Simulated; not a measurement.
# H₃S+ (triplet): correlated methods under varied settings at distance S1–H2 = 1.690 Å

Aim: run H₃S+ (triplet) at one geometry under a spread of methods, basis sets, frozen cores, active spaces and options, and see what each costs and gives.

Computed with an electronic-structure code, Gaussian basis. Level: the settings change from run to run.

## Step 1: The system

The geometry derives from a PBE0/def2-TZVP stationary point (not a proven minimum). One bond is set to the value named and the two fragments are kept rigid.

4 atoms, charge 1, spin multiplicity 3.

Atoms are counted from 1 here; the program's logs count them from 0.

Bond lengths: S1–H3 1.520 Å, S1–H4 1.520 Å. Angles: H3–S1–H4 179.9°.

As a file:

| atom | x (Å) | y (Å) | z (Å) |
| --- | --- | --- | --- |
| S1 | 0.0000 | -0.0487 | 0.0000 |
| H2 | 0.0000 | 1.6413 | 0.0000 |
| H3 | 0.0000 | -0.0467 | 1.5201 |
| H4 | 0.0000 | -0.0467 | -1.5201 |

## Step 2: CASSCF(12,7)/6-31G*

File in.yaml:

```yaml
crystal:
  periodic: [false, false, false]
  atoms:
    - {symbol: S, position_ang: [0.000000, -0.048656, 0.000000]}
    - {symbol: H, position_ang: [0.000000, 1.641344, 0.000000]}
    - {symbol: H, position_ang: [0.000000, -0.046745, 1.520127]}
    - {symbol: H, position_ang: [0.000000, -0.046745, -1.520127]}
basis:
  gaussian: {orbitals: "6-31G*"}
total_charge: 1
magnetization: {spin_polarized: false, initial_magnetization: 2}
correlation: {active_space: {window: {electrons: 12, orbitals: 7}, states: [{multiplicity: 3, weights: [1, 0.5, 0.5]}], root: 1}}
output: {forces: true}
```

Command:

```
dft run in.yaml --threads 1 --pin off --events-out ev --progress --plain --max-ram 2393MiB
```

What it wrote:

```text
Functional definition: HF
  name "HF"
  cite "Fock, Z. Phys. 61, 126 (1930) doi:10.1007/BF01340294"
  parent pbe
  exchange = exact_x
  correlation = 0
445 factors; integrals over basis functions are off by at most 2.1e-7 eV
mean field evaluation 1: about -10849.5697 eV, gradient 9.1e0 eV
mean field evaluation 2: about -10849.5756 eV, gradient 9.1e0 eV
mean field evaluation 4: about -10850.0248 eV, gradient 7.5e-1 eV
mean field evaluation 8: about -10850.0288 eV, gradient 4.2e-4 eV
mean field -10850.02879111 eV, -398.7312036596 hartree, gradient 2.8e-6 eV, S^2 2.000000; 0 other end points of the search recorded, 0 dependent functions left out
reference -10850.02879111 eV, -398.7312036596 hartree; 10, 8 occupied and 15, 17 virtual orbitals, 445 factors
state -10849.95346370 eV, -398.7284354282 hartree
state -10846.59429300 eV, -398.6049881821 hartree
state -10845.14354653 eV, -398.5516742327 hartree
the calculation of the forces begins
Total energy: -10846.59429300 eV, -398.6049881821 hartree
Atom 0 at     0.000000    -0.048656     0.000000 Å, force    -0.000000    -0.988492    -0.000000 eV/Å
Atom 1 at     0.000000     1.641344     0.000000 Å, force    -0.000000    -0.916664     0.000000 eV/Å
Atom 2 at     0.000000    -0.046745     1.520127 Å, force     0.000000     0.952578    -0.636236 eV/Å
Atom 3 at     0.000000    -0.046745    -1.520127 Å, force     0.000000     0.952578     0.636236 eV/Å
Dipole moment:     0.000000     0.623683     0.000000 e Å
```

It took 0.45 s on 1 thread of Intel Xeon 6975P-C, shared host.

From the report: 49 determinants; active occupations (of the averaged states) 2.00, 2.00, 2.00, 1.75, 1.75, 1.50, 1.00.

## Step 3: BCCD/6-31G

File in.yaml:

```yaml
crystal:
  periodic: [false, false, false]
  atoms:
    - {symbol: S, position_ang: [0.000000, -0.048656, 0.000000]}
    - {symbol: H, position_ang: [0.000000, 1.641344, 0.000000]}
    - {symbol: H, position_ang: [0.000000, -0.046745, 1.520127]}
    - {symbol: H, position_ang: [0.000000, -0.046745, -1.520127]}
basis:
  gaussian: {orbitals: 6-31G}
total_charge: 1
magnetization: {spin_polarized: true, initial_magnetization: 2}
hamiltonian: {xc: {name: B3LYP}}
correlation: {method: bccd, electrons: valence}
```

Launched as before.

What it wrote (excerpt; [...] marks lines left out):

```text
Functional definition: B3LYP
  name "B3LYP"
  cite "Stephens, Devlin, Chabalowski & Frisch, J. Phys. Chem. 98, 11623 (1994) doi:10.1021/j100096a001"
  cite "Becke, Phys. Rev. A 38, 3098 (1988) doi:10.1103/PhysRevA.38.3098"
  cite "Lee, Yang & Parr, Phys. Rev. B 37, 785 (1988) doi:10.1103/PhysRevB.37.785"
  cite "Vosko, Wilk & Nusair, Can. J. Phys. 58, 1200 (1980) doi:10.1139/p80-159"
[...]
236 factors; integrals over basis functions are off by at most 3.7e-4 eV
[...]
mean field -10868.90579018 eV, -399.4249205802 hartree, gradient 2.2e-6 eV, S^2 2.012319; 0 other end points of the search recorded, 0 dependent functions left out
5 core orbitals not correlated: weight in the atoms' cores, before any rotation towards them, 1.000 or more for the frozen orbitals, at most 0.000 for the correlated occupied ones
reference -10848.76027482 eV, -398.6845865458 hartree; 5, 3 occupied and 9, 11 virtual orbitals, 236 factors
second order -1.66501239 eV of doubles, -0.14058182 eV of singles
cycle   1  -2.15742785 eV  change   -3.5e-1 eV  update   6.0e-2
[...]
cycle  11  -2.41154642 eV  change   -5.8e-6 eV  update   7.1e-6
Total energy: -10851.17182124 eV, -398.7732092422 hartree
```

Run time: 0.6 s. Hardware: 1 thread of Intel Xeon 6975P-C, shared host.

From the report: ⟨S²⟩ of the determinant 2.012 (pure triplet: 2.00); correlation -2.4115 eV; largest double amplitude 0.15.

## Step 4: CISD/x2c-TZVPPall

File in.yaml:

```yaml
crystal:
  periodic: [false, false, false]
  atoms:
    - {symbol: S, position_ang: [0.000000, -0.048656, 0.000000]}
    - {symbol: H, position_ang: [0.000000, 1.641344, 0.000000]}
    - {symbol: H, position_ang: [0.000000, -0.046745, 1.520127]}
    - {symbol: H, position_ang: [0.000000, -0.046745, -1.520127]}
basis:
  gaussian: {orbitals: x2c-TZVPPall}
total_charge: 1
magnetization: {spin_polarized: false, initial_magnetization: 2}
correlation: {active_space: {ras: {orbitals: [3, 2, 74], electrons: 8, max_holes: 2, max_particles: 2}, fixed_orbitals: true}}
accuracy: high
scf: {lower_state_search: light}
```

Launched as before.

What it wrote:

```text
Functional definition: HF
  name "HF"
  cite "Fock, Z. Phys. 61, 126 (1930) doi:10.1007/BF01340294"
  parent pbe
  exchange = exact_x
  correlation = 0
1348 factors; integrals over basis functions are off by at most 3.7e-9 eV
mean field evaluation 1: about -10880.3938 eV, gradient 1.1e1 eV
mean field evaluation 2: about -10880.3971 eV, gradient 1.1e1 eV
mean field evaluation 4: about -10881.0027 eV, gradient 1.3e0 eV
mean field evaluation 8: about -10881.0162 eV, gradient 3.6e-3 eV
mean field -10881.01623086 eV, -399.8699710666 hartree, gradient 2.0e-8 eV, S^2 2.000000; 0 other end points of the search recorded, 0 dependent functions left out
reference -10881.01623086 eV, -399.8699710666 hartree; 10, 8 occupied and 74, 76 virtual orbitals, 1348 factors
state -10886.52834902 eV, -400.0725376727 hartree
Total energy: -10886.52834902 eV, -400.0725376727 hartree
Relativity: scalar
```

Run time: 5.5 s. Hardware: 1 thread of Intel Xeon 6975P-C, shared host; peak memory 0.29 GiB.

From the report: 115,862 determinants.

## Step 5: MRCISD+Q(4,4)/6-31G

File in.yaml:

```yaml
crystal:
  periodic: [false, false, false]
  atoms:
    - {symbol: S, position_ang: [0.000000, -0.048656, 0.000000]}
    - {symbol: H, position_ang: [0.000000, 1.641344, 0.000000]}
    - {symbol: H, position_ang: [0.000000, -0.046745, 1.520127]}
    - {symbol: H, position_ang: [0.000000, -0.046745, -1.520127]}
basis:
  gaussian: {orbitals: 6-31G}
total_charge: 1
magnetization: {spin_polarized: false, initial_magnetization: 2}
hamiltonian: {pseudopotentials: {relativity: scalar}}
correlation: {method: fic_mrcisd_q, electrons: outside_noble_gas, active_space: {window: {electrons: 4, orbitals: 4}}}
```

The command is unchanged.

What it wrote (excerpt; [...] marks lines left out):

```text
Functional definition: HF
  name "HF"
  cite "Fock, Z. Phys. 61, 126 (1930) doi:10.1007/BF01340294"
  parent pbe
[...]
236 factors; integrals over basis functions are off by at most 3.7e-4 eV
[...]
mean field -10874.94552294 eV, -399.6468766652 hartree, gradient 1.6e-6 eV, S^2 2.000000; 0 other end points of the search recorded, 0 dependent functions left out
reference -10874.94552294 eV, -399.6468766652 hartree; 10, 8 occupied and 9, 11 virtual orbitals, 236 factors
state -10875.76401830 eV, -399.6769558149 hartree
contracted CI cycle   1: correlation 0.00000000 eV, 0.0000000000 hartree, residual 8.39e0 eV
contracted CI cycle   2: correlation -1.61313056 eV, -0.0592814547 hartree, residual 1.73e0 eV
contracted CI cycle   3: correlation -1.68847792 eV, -0.0620504190 hartree, residual 4.23e-1 eV
contracted CI cycle   4: correlation -1.69224585 eV, -0.0621888878 hartree, residual 1.07e-1 eV
contracted CI cycle   5: correlation -1.69249798 eV, -0.0621981534 hartree, residual 3.00e-2 eV
contracted CI cycle   6: correlation -1.69251684 eV, -0.0621988466 hartree, residual 8.37e-3 eV
contracted CI cycle   7: correlation -1.69251825 eV, -0.0621988986 hartree, residual 1.95e-3 eV
contracted CI cycle   8: correlation -1.69251834 eV, -0.0621989016 hartree, residual 5.31e-4 eV
state -10875.76401830 eV, -399.6769558149 hartree; corrected -10877.54468905 eV, -399.7423942579 hartree
Total energy: -10877.54468905 eV, -399.7423942579 hartree
Relativity: scalar
```

It took 0.36 s on 1 thread of Intel Xeon 6975P-C, shared host.

From the report: 18 determinants; active occupations 1.92, 1.00, 1.00, 0.08.

## Step 6: CCSDT(Q)/B/6-31G

File in.yaml:

```yaml
crystal:
  periodic: [false, false, false]
  atoms:
    - {symbol: S, position_ang: [0.000000, -0.048656, 0.000000]}
    - {symbol: H, position_ang: [0.000000, 1.641344, 0.000000]}
    - {symbol: H, position_ang: [0.000000, -0.046745, 1.520127]}
    - {symbol: H, position_ang: [0.000000, -0.046745, -1.520127]}
basis:
  gaussian: {orbitals: 6-31G}
total_charge: 1
magnetization: {spin_polarized: true, initial_magnetization: 2}
hamiltonian: {xc: {name: r2SCAN}}
correlation: {method: ccsdt_q_b, electrons: outside_noble_gas, diis_vectors: 4}
accuracy: high
scf: {lower_state_search: light}
```

Launched as before.

What it wrote (excerpt; [...] marks lines left out):

```text
Functional definition: r2SCAN
  name "r2SCAN"
  cite "Furness, Kaplan, Ning, Perdew & Sun, J. Phys. Chem. Lett. 11, 8208 (2020) doi:10.1021/acs.jpclett.0c02405"
  cite "Furness, Kaplan, Ning, Perdew & Sun, J. Phys. Chem. Lett. 11, 9248 (2020) doi:10.1021/acs.jpclett.0c03077"
  parent r2scan
[...]
401 factors; integrals over basis functions are off by at most 4.0e-9 eV
[...]
mean field -10867.59499077 eV, -399.3767495904 hartree, gradient 5.6e-9 eV, S^2 2.015305; 0 other end points of the search recorded, 0 dependent functions left out
5 core orbitals not correlated: weight in the atoms' cores, before any rotation towards them, 1.000 or more for the frozen orbitals, at most 0.000 for the correlated occupied ones
reference -10848.78638099 eV, -398.6855459298 hartree; 5, 3 occupied and 9, 11 virtual orbitals, 401 factors
second order -1.65303739 eV of doubles, -0.13174652 eV of singles
cycle   1  -2.14369159 eV  change   -3.6e-1 eV  update   6.3e-2
[...]
cycle  31  -2.43122497 eV  change   4.0e-10 eV  update  2.2e-10
perturbative correction -0.00131216 eV, -0.0000482211 hartree
Total energy: -10851.21891812 eV, -398.7749400204 hartree
```

It took 3.4 s on 1 thread of Intel Xeon 6975P-C, shared host.

From the report: ⟨S²⟩ of the determinant 2.015 (pure triplet: 2.00); correlation -2.4325 eV; T1 0.016; largest double amplitude 0.15. The orbitals are Kohn-Sham ones, so correlation energy and T1 don't compare with those on Hartree-Fock orbitals.

## Step 7: The runs in one table

Where basis and cores are those of an earlier FCI/6-31G run (-10851.2505 eV), and the state is the same kind, the miss against it is given.

| level | correlated | functions | energy (eV) | from FCI (meV) | time |
| --- | --- | --- | --- | --- | --- |
| CASSCF(12,7)/6-31G* (excited root 1 of an average) |  | 25 | -10846.5943 |  | 0.45 s |
| BCCD/6-31G (on B3LYP orbitals) | valence | 19 | -10851.1718 | 78.7 | 0.6 s |
| CISD/x2c-TZVPPall | outside noble gas | 84 | -10886.5283 |  | 5.5 s |
| MRCISD+Q(4,4)/6-31G (relativity set) | outside noble gas | 19 | -10877.5447 |  | 0.36 s |
| CCSDT(Q)/B/6-31G (on r2SCAN orbitals) | outside noble gas | 19 | -10851.2189 | 31.6 | 3.4 s |

## Step 8: Results

| quantity | value |
| --- | --- |
| runs | 5 |
| quickest | MRCISD+Q(4,4)/6-31G (relativity set), 0.36 s |
| slowest | CISD/x2c-TZVPPall, 5.5 s |

What this shows: Total energies in different bases, with other cores or another treatment of relativity can't be set against each other. CISD/x2c-TZVPPall took 15 times as long as MRCISD+Q(4,4)/6-31G (relativity set); the jobs differ in more than the method. Among the correlated runs with a miss given, it spans +32 to +79 meV. Cores frozen from Kohn-Sham orbitals shift the total energy.
